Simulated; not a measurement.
## HgTe: computed property card

HgTe:
```
CELL_PARAMETERS angstrom
      0.00000     3.25472     3.25472
      3.25472     0.00000     3.25472
      3.25472     3.25472     0.00000
ATOMIC_POSITIONS crystal
  Te 0.75000 0.75000 0.75000
  Hg 0.00000 0.00000 0.00000
```

Space group F-43m (No. 216), zinc blende; conventional cell a = b = c = 6.5094 Å, α = β = γ = 90.00°.

Method: PBEsol in a plane-wave PAW code. Structure relaxed to zero pressure with the same functional. Other levels are named where they apply.

### Cell and energy

| Item | Result |
|---|---|
| Volume per atom | 34.48 Å³ |
| Density | 7.90 g/cm³ |
| Formation energy from the elements (no fitted shifts) | -0.14 eV/atom |

### Electronic structure

| Property | Result |
|---|---|
| Electronic character | no gap, with almost no states at the Fermi level (zero-gap or semimetallic) |
| Density of states at the Fermi level | 0.01 states/eV per atom (mean over ±0.08 eV) |
| Gap with spin–orbit coupling | none (metallic) |

### Mechanics

| Property | Value |
|---|---|
| Bulk modulus (Birch–Murnaghan fit) | 42.1 GPa |
| Pressure derivative B′ | 5.2 |
| Elastic constants (relaxed ions, GPa) | C11 = 52.7, C12 = 36.8, C44 = 21.0 |
| Mechanical stability | stable (all eigenvalues of C positive) |
| Hill bulk and shear moduli | 42.1 and 14.3 GPa |
| Young's modulus | 38.4 GPa |
| Poisson's ratio | 0.35 |
| Debye temperature from the elastic constants | 138 K |

Measured values beside these (the calculation is for a static lattice, so differences also hold thermal and zero-point effects unless the basis says static lattice):

```tsv
quantity	measured	PBEsol	basis and source
a (Å)	6.460	6.509	room temperature; as given in R. J. Cava, Huiwen Ji, M. K. Fuccillo et al., Journal of Materials Chemistry C (2013), arXiv:1302.1059
B₀ (GPa)	42.3	42.1	temperature not stated; as given in Cormac Toher, Corey Oses, Jose J. Plata et al., Physical Review Materials (2017), arXiv:1611.05714
K_Hill (GPa)	42.3	42.1	temperature not stated; as given in Cormac Toher, Corey Oses, Jose J. Plata et al., Physical Review Materials (2017), arXiv:1611.05714
G_Hill (GPa)	14.7	14.3	temperature not stated; as given in Cormac Toher, Corey Oses, Jose J. Plata et al., Physical Review Materials (2017), arXiv:1611.05714
C11 (GPa)	53.6	52.7	temperature not stated; as given in arXiv:1811.08464
C12 (GPa)	36.6	36.8	temperature not stated; as given in arXiv:1811.08464
C44 (GPa)	21.2	21.0	temperature not stated; as given in arXiv:1811.08464
ΔH_f (eV/atom)	-0.22	-0.14	room temperature; 298 K; sources disagree; as given in Yubo Zhang, Daniil A. Kitchaev, Julia Yang et al., npj Computational Materials (2018), doi:10.1038/s41524-018-0065-z
```

The cell was relaxed with PBEsol under the symmetry of its start. As this level gives no gap, shear constants depend on the k-mesh and smearing (Fermi–Dirac, 0.1 eV here). The references are the lowest solids computed at this level, not always the standard phases. Spin–orbit coupling is left out wherever it is not named.

Potentials: the later of the program's two PAW sets.
